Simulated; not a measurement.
# SiF+ (triplet): wave-function methods side by side at distance Si1–F2 = 1.384 Å, 6-31G, part 2 of 2

Gaussian basis; 6-31G, core rule «outside noble gas», up to 6 orbitals frozen. The steps go on from the part before.

## 9. CISDTQ

Contents of in.yaml:

```yaml
crystal:
  periodic: [false, false, false]
  atoms:
    - {symbol: Si, position_ang: [0.000000, 0.000000, 0.000000]}
    - {symbol: F, position_ang: [0.000000, 0.000000, 1.384000]}
basis:
  gaussian: {orbitals: 6-31G}
total_charge: 1
magnetization: {spin_polarized: false, initial_magnetization: 2}
correlation: {active_space: {ras: {orbitals: [4, 2, 10], electrons: 10, max_holes: 4, max_particles: 4}, fixed_orbitals: true}}
```

Launch:

```console
$ dft run in.yaml --threads 1 --pin off --events-out ev --progress --plain --max-ram 2393MiB
```

Log:

```text
Functional definition: HF
  name "HF"
  cite "Fock, Z. Phys. 61, 126 (1930) doi:10.1007/BF01340294"
  parent pbe
  exchange = exact_x
  correlation = 0
218 factors; integrals over basis functions are off by at most 1.5e-4 eV
mean field evaluation 1: about -10546.1195 eV, gradient 6.0e1 eV
mean field evaluation 2: about -10546.2826 eV, gradient 5.9e1 eV
mean field evaluation 4: about -10552.7057 eV, gradient 5.5e0 eV
mean field evaluation 8: about -10552.8952 eV, gradient 2.2e-1 eV
mean field evaluation 16: about -10552.3150 eV, gradient 6.0e0 eV
mean field evaluation 32: about -10546.8179 eV, gradient 1.7e1 eV
mean field -10552.89546648 eV, -387.8117553836 hartree, gradient 2.1e-6 eV, S^2 2.000000; 2 other end points of the search recorded, 0 dependent functions left out
reference -10552.89546648 eV, -387.8117553836 hartree; 12, 10 occupied and 10, 12 virtual orbitals, 218 factors
state -10556.76089467 eV, -387.9538072497 hartree
Total energy: -10556.76089467 eV, -387.9538072497 hartree
```

It took 4.3 s on 1 thread of Arm Neoverse V2, shared host.

From the report: 322,600 determinants.

## 10. CCSDTQ on ROHF

Changes to in.yaml since step 9:

```diff
@@ -9,2 +9,2 @@
 magnetization: {spin_polarized: false, initial_magnetization: 2}
-correlation: {active_space: {ras: {orbitals: [4, 2, 10], electrons: 10, max_holes: 4, max_particles: 4}, fixed_orbitals: true}}
+correlation: {method: ccsdtq, electrons: outside_noble_gas}
```

Same command.

Log, shortened:

```text
Functional definition: HF
  name "HF"
  cite "Fock, Z. Phys. 61, 126 (1930) doi:10.1007/BF01340294"
  parent pbe
[...]
397 factors; integrals over basis functions are off by at most 3.5e-8 eV
[...]
mean field -10552.89563062 eV, -387.8117614157 hartree, gradient 2.2e-6 eV, S^2 2.000000; 2 other end points of the search recorded, 0 dependent functions left out
[...]
6 core orbitals not correlated: weight in the atoms' cores, before any rotation towards them, 1.000 or more for the frozen orbitals, at most 0.000 for the correlated occupied ones
reference -10552.89563062 eV, -387.8117614157 hartree; 6, 4 occupied and 10, 12 virtual orbitals, 397 factors
second order -3.75079176 eV of doubles, -0.01632821 eV of singles
cycle   1  -3.61323412 eV  change    1.5e-1 eV  update   7.6e-2
[...]
cycle  18  -3.87239941 eV  change    3.5e-8 eV  update   4.1e-7
Total energy: -10556.76803003 eV, -387.9540694693 hartree
```

It took 26 s on 1 thread of Arm Neoverse V2, shared host; peak memory 0.37 GiB.

From the report: correlation -3.8724 eV; T1 0.020; largest double amplitude 0.04.

## 11. CCSDTQ on UHF

Changes to in.yaml since step 10:

```diff
@@ -8,3 +8,3 @@
 total_charge: 1
-magnetization: {spin_polarized: false, initial_magnetization: 2}
+magnetization: {spin_polarized: true, initial_magnetization: 2}
 correlation: {method: ccsdtq, electrons: outside_noble_gas}
```

Same command.

Log, shortened:

```text
Functional definition: HF
  name "HF"
  cite "Fock, Z. Phys. 61, 126 (1930) doi:10.1007/BF01340294"
  parent pbe
[...]
397 factors; integrals over basis functions are off by at most 3.5e-8 eV
[...]
mean field -10552.92458849 eV, -387.8128255979 hartree, gradient 3.0e-6 eV, S^2 2.003310; 1 other end points of the search recorded, 0 dependent functions left out
6 core orbitals not correlated: weight in the atoms' cores, before any rotation towards them, 1.000 or more for the frozen orbitals, at most 0.000 for the correlated occupied ones
reference -10552.92458849 eV, -387.8128255979 hartree; 6, 4 occupied and 10, 12 virtual orbitals, 397 factors
second order -3.75126255 eV of doubles, -0.00000000 eV of singles
cycle   1  -3.59106326 eV  change    1.6e-1 eV  update   7.5e-2
[...]
cycle  17  -3.84405462 eV  change   -9.5e-8 eV  update   1.1e-6
Total energy: -10556.76864311 eV, -387.9540919996 hartree
```

Run time: 26 s. Hardware: 1 thread of Arm Neoverse V2, shared host; peak memory 0.37 GiB.

From the report: ⟨S²⟩ of the determinant 2.003 (pure triplet: 2.00); correlation -3.8441 eV; T1 0.017; largest double amplitude 0.04.

## 12. CASSCF and MRCISD+Q, 4 electrons in 4 orbitals

Contents of in.yaml:

```yaml
crystal:
  periodic: [false, false, false]
  atoms:
    - {symbol: Si, position_ang: [0.000000, 0.000000, 0.000000]}
    - {symbol: F, position_ang: [0.000000, 0.000000, 1.384000]}
basis:
  gaussian: {orbitals: 6-31G}
total_charge: 1
magnetization: {spin_polarized: false, initial_magnetization: 2}
correlation: {method: fic_mrcisd_q, electrons: outside_noble_gas, active_space: {window: {electrons: 4, orbitals: 4}}}
```

The command is unchanged.

Log, shortened:

```text
Functional definition: HF
  name "HF"
  cite "Fock, Z. Phys. 61, 126 (1930) doi:10.1007/BF01340294"
  parent pbe
[...]
218 factors; integrals over basis functions are off by at most 1.5e-4 eV
[...]
mean field -10552.89546648 eV, -387.8117553836 hartree, gradient 2.1e-6 eV, S^2 2.000000; 2 other end points of the search recorded, 0 dependent functions left out
reference -10552.89546648 eV, -387.8117553836 hartree; 12, 10 occupied and 10, 12 virtual orbitals, 218 factors
state -10553.30674802 eV, -387.8268697016 hartree
contracted CI cycle   1: correlation 0.00000000 eV, 0.0000000000 hartree, residual 1.95e1 eV
contracted CI cycle   2: correlation -3.06877990 eV, -0.1127755814 hartree, residual 3.50e0 eV
contracted CI cycle   3: correlation -3.23565784 eV, -0.1189082324 hartree, residual 1.21e0 eV
contracted CI cycle   4: correlation -3.25947915 eV, -0.1197836493 hartree, residual 5.05e-1 eV
contracted CI cycle   5: correlation -3.26378840 eV, -0.1199420115 hartree, residual 2.08e-1 eV
contracted CI cycle   6: correlation -3.26446093 eV, -0.1199667263 hartree, residual 7.31e-2 eV
contracted CI cycle   7: correlation -3.26454110 eV, -0.1199696725 hartree, residual 2.75e-2 eV
contracted CI cycle   8: correlation -3.26455279 eV, -0.1199701021 hartree, residual 1.05e-2 eV
contracted CI cycle   9: correlation -3.26455445 eV, -0.1199701633 hartree, residual 3.89e-3 eV
contracted CI cycle  10: correlation -3.26455471 eV, -0.1199701730 hartree, residual 1.74e-3 eV
contracted CI cycle  11: correlation -3.26455477 eV, -0.1199701749 hartree, residual 7.11e-4 eV
state -10553.30674802 eV, -387.8268697016 hartree; corrected -10556.69975470 eV, -387.9515603972 hartree
Total energy: -10556.69975470 eV, -387.9515603972 hartree
```

Wall time 0.61 s (1 thread of Arm Neoverse V2, shared host).

From the report: 36 determinants; active occupations 1.99, 1.00, 1.00, 0.01.

## 13. CASSCF and NEVPT2, 4 electrons in 4 orbitals

Changes to in.yaml since step 12:

```diff
@@ -9,2 +9,2 @@
 magnetization: {spin_polarized: false, initial_magnetization: 2}
-correlation: {method: fic_mrcisd_q, electrons: outside_noble_gas, active_space: {window: {electrons: 4, orbitals: 4}}}
+correlation: {method: sc_nevpt2, electrons: outside_noble_gas, active_space: {window: {electrons: 4, orbitals: 4}}}
```

Launched as before.

Log:

```text
Functional definition: HF
  name "HF"
  cite "Fock, Z. Phys. 61, 126 (1930) doi:10.1007/BF01340294"
  parent pbe
  exchange = exact_x
  correlation = 0
218 factors; integrals over basis functions are off by at most 1.5e-4 eV
mean field evaluation 1: about -10546.1195 eV, gradient 6.0e1 eV
mean field evaluation 2: about -10546.2826 eV, gradient 5.9e1 eV
mean field evaluation 4: about -10552.7057 eV, gradient 5.5e0 eV
mean field evaluation 8: about -10552.8952 eV, gradient 2.2e-1 eV
mean field evaluation 16: about -10552.3150 eV, gradient 6.0e0 eV
mean field evaluation 32: about -10546.8179 eV, gradient 1.7e1 eV
mean field -10552.89546648 eV, -387.8117553836 hartree, gradient 2.1e-6 eV, S^2 2.000000; 2 other end points of the search recorded, 0 dependent functions left out
reference -10552.89546648 eV, -387.8117553836 hartree; 12, 10 occupied and 10, 12 virtual orbitals, 218 factors
state -10553.30674802 eV, -387.8268697016 hartree
state -10553.30674802 eV, -387.8268697016 hartree; corrected -10556.69916011 eV, -387.9515385465 hartree
Total energy: -10556.69916011 eV, -387.9515385465 hartree
```

It took 0.46 s on 1 thread of Arm Neoverse V2, shared host.

From the report: 36 determinants; active occupations 1.99, 1.00, 1.00, 0.01.

## 14. Full CI

Changes to in.yaml since step 13:

```diff
@@ -9,2 +9,2 @@
 magnetization: {spin_polarized: false, initial_magnetization: 2}
-correlation: {method: sc_nevpt2, electrons: outside_noble_gas, active_space: {window: {electrons: 4, orbitals: 4}}}
+correlation: {method: fci, electrons: outside_noble_gas}
```

Same command.

Log, shortened:

```text
Functional definition: HF
  name "HF"
  cite "Fock, Z. Phys. 61, 126 (1930) doi:10.1007/BF01340294"
  parent pbe
[...]
397 factors; integrals over basis functions are off by at most 3.5e-8 eV
[...]
mean field -10552.89563062 eV, -387.8117614157 hartree, gradient 2.2e-6 eV, S^2 2.000000; 2 other end points of the search recorded, 0 dependent functions left out
[...]
6 core orbitals not correlated: weight in the atoms' cores, before any rotation towards them, 1.000 or more for the frozen orbitals, at most 0.000 for the correlated occupied ones
reference -10552.89563062 eV, -387.8117614157 hartree; 6, 4 occupied and 10, 12 virtual orbitals, 397 factors
state -10556.76772206 eV, -387.9540581517 hartree
Total energy: -10556.76772206 eV, -387.9540581517 hartree
```

Wall time 29 s (1 thread of Arm Neoverse V2, shared host); peak memory 0.53 GiB.

From the report: 4,769,856 determinants, symmetry B1.

## 15. Natural occupations

Natural occupations of the FCI state about the gap (report; correlated orbitals 2 to 11): 1.981, 1.973, 1.969, 1.002, 1.001, 0.029, 0.020, 0.014, 0.010, 0.005. The count of effectively unpaired electrons, Σ n²(2 − n)², is 2.01; a single determinant of this spin has 2.

## 16. All levels against the top one

The yardstick is full CI for this spin, exact in this basis with these frozen cores. Rows without a time come out of other runs: HF, MP2 and CCSD of CCSD(T), CCSDT of CCSDT(Q), CASSCF and MRCISD of the multireference runs. The times of RCCSD(T), UCCSD(T) include forces.

Differences are taken before rounding.

```
       method  energy from the lowest RHF (meV)  from FCI (meV)    time
          RHF                               0.0         +3872.3        
          UHF                             -29.0         +3843.3        
         RMP2                           -3767.1          +105.2        
         UMP2                           -3780.2           +92.1        
         CISD                           -3659.1          +213.1  0.61 s
        RCCSD                           -3789.9           +82.4        
        UCCSD                           -3790.1           +82.2        
     RCCSD(T)                           -3857.1           +15.1  0.49 s
     UCCSD(T)                           -3857.8           +14.5  0.48 s
      BCCD(T)                           -3860.5           +11.7  0.52 s
       RCCSDT                           -3865.6            +6.7        
       UCCSDT                           -3866.1            +6.2        
       CISDTQ                           -3865.4            +6.8   4.3 s
    RCCSDT(Q)                           -3871.7            +0.5   2.9 s
    UCCSDT(Q)                           -3874.8            -2.6   2.5 s
      RCCSDTQ                           -3872.6            -0.3    26 s
      UCCSDTQ                           -3873.2            -0.9    26 s
  CASSCF pair                            -411.3         +3461.0        
  NEVPT2 pair                           -3803.7           +68.6  0.46 s
  MRCISD pair                           -3675.8          +196.4        
MRCISD+Q pair                           -3804.3           +68.0  0.61 s
          FCI                           -3872.3               0    29 s
```

Among the levels timed on like hardware and quicker than the yardstick, those that no quicker one beats, quickest first: NEVPT2 pair (0.46 s, +68.6 meV); UCCSD(T) (0.48 s, +14.5 meV); BCCD(T) (0.52 s, +11.7 meV); UCCSDT(Q) (2.5 s, -2.6 meV); RCCSDT(Q) (2.9 s, +0.5 meV); RCCSDTQ (26 s, -0.3 meV). Runs this short are mostly start-up, so their order is noise.

## 17. Summary of results

What follows sums up all 2 parts.

| quantity | value |
| --- | --- |
| FCI below the RHF energy | -3.8723 eV |
| RMP2 from FCI | +105.2 meV |
| UMP2 from FCI | +92.1 meV |
| RCCSD from FCI | +82.4 meV |
| RCCSD(T) from FCI | +15.1 meV |
| UCCSD(T) from FCI | +14.5 meV |
| RCCSDT(Q) from FCI | +0.5 meV |
| UCCSDT(Q) from FCI | -2.6 meV |
| NEVPT2 pair from FCI | +68.6 meV |
| MRCISD+Q pair from FCI | +68.0 meV |
| levels within 1 kcal/mol (43 meV) | RCCSD(T), UCCSD(T), BCCD(T), RCCSDT, UCCSDT, CISDTQ, RCCSDT(Q), UCCSDT(Q), RCCSDTQ, UCCSDTQ |
| T1 diagnostic | 0.022 |
| effectively unpaired electrons | 2.01 |

What this shows: RCCSD(T) misses by +15.1 meV, 0.4 % of the correlation energy. UCCSDT(Q) falls below full CI: unrestricted runs freeze a spin-polarised core, another one than full CI's, and coupled cluster isn't variational. One determinant dominates. Of the multireference levels listed MRCISD+Q pair comes nearest in total energy (+68.0 meV), which doesn't show that its space is the better one. These misses are within one basis, not against nature; the frozen cores of restricted and unrestricted runs differ, which can shift their rows.
